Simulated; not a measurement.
Computed properties of CsCl

CsCl:
```
CsCl
1.0
    3.96936     0.00000     0.00000
    0.00000     3.96936     0.00000
    0.00000     0.00000     3.96936
Cs Cl
1 1
Cartesian
  0.00000   0.00000   0.00000
  1.98468   1.98468   1.98468
```

Space group Pm-3m (No. 221), CsCl type; conventional cell a = b = c = 3.969 Å, α = β = γ = 90.00°.

Method: plane-wave PAW LDA. Structure relaxed to zero pressure with the same functional. Other levels are named where they apply.

**Cell and energy**

```
Property                                                       Value
-----------------------------------------------------  -------------
Volume per atom                                             31.27 Å³
Density                                                   4.47 g/cm³
Formation energy from the elements (no fitted shifts)  -2.03 eV/atom
```

**Electronic structure**

```
Property                                                                                             Result
------------------------------------------------  ---------------------------------------------------------
Band gap                                                                                   4.99 eV (direct)
Valence-band maximum                                                                                   at Γ
Conduction-band minimum                                                                                at Γ
Electron effective mass, band 1 of 2 at the edge   1.3 along [100], 0.73 along [110], 0.52 along [111] (mₑ)
Electron effective mass, band 2 of 2 at the edge  0.33 along [100], 0.40 along [110], 0.52 along [111] (mₑ)
Hole effective mass, band 1 of 3 at the edge         2.7 along [100], 2.7 along [110], 2.7 along [111] (mₑ)
Hole effective mass, band 2 of 3 at the edge         2.7 along [100], 2.6 along [110], 2.7 along [111] (mₑ)
Hole effective mass, band 3 of 3 at the edge      0.48 along [100], 0.48 along [110], 0.48 along [111] (mₑ)
```

**Mechanics**

```
Item                                   Value
----------------------------------  --------
Bulk modulus (Birch–Murnaghan fit)  24.8 GPa
Pressure derivative B′                   5.2
```

Measured values beside these (the calculation is for a static lattice, so differences also hold thermal and zero-point effects unless the basis says static lattice):

```tsv
quantity	measured	LDA	basis and source
B₀ (GPa)	18.2	24.8	room temperature; as given in arXiv:1605.08080
ΔH_f (eV/atom)	-2.29	-2.03	room temperature; 298 K; as given in McBride, Gordon, Reno, NASA TM-4513 (1993)
```

Symmetry was held in the LDA relaxation. The references are the lowest solids computed at this level, not always the standard phases (solids in place of the gases). Spin–orbit coupling is left out wherever it is not named.

Potentials: the earlier of the program's two PAW sets. The files were generated under PBE; for other functionals the program regenerates the frozen cores, and for LDA and PBEsol the local potential too.
